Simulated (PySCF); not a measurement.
# BCl (SMILES [B]Cl) at wB97X/def2-TZVPPD

Aim: the vertical ionisation energy of BCl at wB97X/def2-TZVPPD, from 2 runs. The job is set up through a Python script.

The results are computed with PySCF 2.14.0.

2 further runs of the same task are left out: 2 set aside as unsound or not needed.

**1. The structure to begin with**

BCl has 2 atoms, charge 0, and is taken as a singlet. As SMILES, `[B]Cl`. Geometry: relaxed at GFN2-xTB.

Bond lengths: B1–Cl2 1.579 Å.

**2. A single-point energy at wB97X/def2-TZVPPD**

calc.py reads:

```python
from pyscf import gto, dft

mol = gto.Mole()
mol.atom = 'B 0.000000 0.000000 0.000000; Cl 0.000000 0.000000 1.578530'
mol.charge = 0
mol.verbose = 4
mol.spin = 0
mol.basis = 'def2-tzvppd'
mol.max_memory = 1860
mol.build()

calc0 = dft.RKS(mol)
calc0.xc = 'wb97x'
calc0.grids.level = 5
calc0.conv_tol = 1e-10
calc0.kernel()
if not calc0.converged:
    calc0 = calc0.newton().run(calc0.mo_coeff, calc0.mo_occ)

etot = calc0.e_tot
print('E = %.10f Eh' % etot)
```

Started as:

```console
$ OMP_NUM_THREADS=1 python calc.py
```

Output:

```text
PySCF version 2.14.0

[INPUT] num. atoms = 2
[INPUT] num. electrons = 22
[INPUT] charge = 0
[INPUT] spin (= nelec alpha-beta = 2S) = 0
[INPUT] symmetry False subgroup None
[INPUT] Mole.unit = angstrom
[INPUT] Symbol           X                Y                Z      unit          X                Y                Z       unit  Magmom
[INPUT]  1 B      0.000000000000   0.000000000000   0.000000000000 AA    0.000000000000   0.000000000000   0.000000000000 Bohr   0.0
[INPUT]  2 Cl     0.000000000000   0.000000000000   1.578530000000 AA    0.000000000000   0.000000000000   2.982989379410 Bohr   0.0

nuclear repulsion = 28.4949053411719
number of shells = 30
number of NR pGTOs = 124
number of NR cGTOs = 88
basis = def2-tzvppd
ecp = {}

******** <class 'pyscf.dft.rks.RKS'> ********
method = RKS
initial guess = minao
damping factor = 0
level_shift factor = 0
DIIS = <class 'pyscf.scf.diis.CDIIS'>
diis_start_cycle = 1
diis_space = 8
diis_damp = 0
SCF conv_tol = 1e-10
SCF conv_tol_grad = None
SCF max_cycles = 50
direct_scf = True
direct_scf_tol = 1e-13
XC library pyscf.dft.libxc version 7.0.0
    S. Lehtola, C. Steigemann, M. J.T. Oliveira, and M. A.L. Marques.,  SoftwareX 7, 1–5 (2018)
XC functionals = wb97x
radial grids:
    Treutler-Ahlrichs [JCP 102, 346 (1995); DOI:10.1063/1.469408] (M4) radial grids

becke partition: Becke, JCP 88, 2547 (1988); DOI:10.1063/1.454033
pruning grids: <function nwchem_prune>
grids dens level: 5
symmetrized grids: False
atomic radii adjust function: <function treutler_atomic_radii_adjust>
small_rho_cutoff = 0
Set gradient conv threshold to 1e-05
Initial guess from minao.
tot grids = 86208
init E= -485.232758060444
  HOMO = -0.2546298398651  LUMO = -0.0135309664632089  gap/eV = 6.56063
cycle= 1 E= -484.970789901756  delta_E= 0.262  |g|= 0.173  |ddm|= 1.08
  HOMO = -0.36913317962453  LUMO = 0.011706971531128  gap/eV = 10.36319
cycle= 2 E= -484.978179116873  delta_E= -0.00739  |g|= 0.127  |ddm|= 0.268
  HOMO = -0.346145112014977  LUMO = 0.0260042400154183  gap/eV = 10.12670
cycle= 3 E= -484.9821291011  delta_E= -0.00395  |g|= 0.0215  |ddm|= 0.103
  HOMO = -0.345958338114581  LUMO = 0.0267304251605823  gap/eV = 10.14138
cycle= 4 E= -484.982327201242  delta_E= -0.000198  |g|= 0.00631  |ddm|= 0.049
  HOMO = -0.347198443035929  LUMO = 0.0255725910598886  gap/eV = 10.14362
cycle= 5 E= -484.982363145187  delta_E= -3.59e-05  |g|= 0.00172  |ddm|= 0.0261
  HOMO = -0.347283565266707  LUMO = 0.0253900414062448  gap/eV = 10.14097
cycle= 6 E= -484.982365864756  delta_E= -2.72e-06  |g|= 0.000449  |ddm|= 0.00812
  HOMO = -0.347325149224751  LUMO = 0.0253078562316386  gap/eV = 10.13986
cycle= 7 E= -484.982366011935  delta_E= -1.47e-07  |g|= 7.83e-05  |ddm|= 0.00185
  HOMO = -0.347336296335772  LUMO = 0.0253039127097223  gap/eV = 10.14006
cycle= 8 E= -484.982366015999  delta_E= -4.06e-09  |g|= 1.71e-05  |ddm|= 0.00032
  HOMO = -0.347340394084839  LUMO = 0.025300474447058  gap/eV = 10.14007
cycle= 9 E= -484.982366016127  delta_E= -1.28e-10  |g|= 2.99e-06  |ddm|= 5.43e-05
  HOMO = -0.347340437363417  LUMO = 0.025300762913492  gap/eV = 10.14008
cycle= 10 E= -484.982366016136  delta_E= -8.87e-12  |g|= 5.04e-07  |ddm|= 1.24e-05
  HOMO = -0.347340480896165  LUMO = 0.0253007449965046  gap/eV = 10.14008
Extra cycle  E= -484.982366016136  delta_E= 7.96e-13  |g|= 2e-07  |ddm|= 1.45e-06
converged SCF energy = -484.982366016136
E = -484.9823660161 Eh
```

It took 9.3 s on 1 thread of Arm Neoverse V1, shared host; peak memory 0.4 GiB.

**3. The doublet cation**

calc.py reads:

```python
from pyscf import gto, dft

system = gto.M(
    atom='''
B    0.000000   0.000000   0.000000
Cl   0.000000   0.000000   1.578530
''',
    max_memory=1860,
    charge=1,
    verbose=3,
    basis='def2-tzvppd',
    spin=1,
)

calc0 = dft.UKS(system, xc='wb97x')
calc0.conv_tol = 1e-10
calc0.grids.level = 5
calc0.kernel()
if not calc0.converged:
    calc0 = calc0.newton().run(calc0.mo_coeff, calc0.mo_occ)

etot = calc0.e_tot
print('E(%s) = %.9f' % ('WB97X', etot))
```

Started as:

```console
$ OMP_NUM_THREADS=1 python calc.py
```

Output:

```text
WARN: HOMO -0.254629839865096 >= LUMO -0.2546298398651

converged SCF energy = -484.630544669482  <S^2> = 0.75617899  2S+1 = 2.0061695
E(WB97X) = -484.630544669
```

It took 16 s on 1 thread of Arm Neoverse V1, shared host; peak memory 0.41 GiB.

**4. Summary of results**

At wB97X/def2-TZVPPD:

| quantity | value |
| --- | --- |
| singlet BCl: total energy | -484.98237 Eh |
| singlet BCl: dipole moment | 2.56 D |
| singlet BCl: HOMO energy | -9.45 eV |
| singlet BCl: LUMO energy | 0.69 eV |
| singlet BCl: HOMO–LUMO gap | 10.14 eV |
| doublet cation: total energy | -484.63054 Eh |
| doublet cation: HOMO energy (highest over α and β) | -19.90 eV |
| doublet cation: LUMO energy (lowest over α and β) | -10.70 eV |
| doublet cation: ⟨S²⟩ | 0.756 |
| vertical ionisation energy (to the doublet cation) | 9.574 eV |

What this shows: Removing an electron at fixed nuclei costs 9.57 eV (924 kJ/mol). −ε(HOMO) before ionisation, 9.45 eV, is 0.12 eV below this ionisation energy.
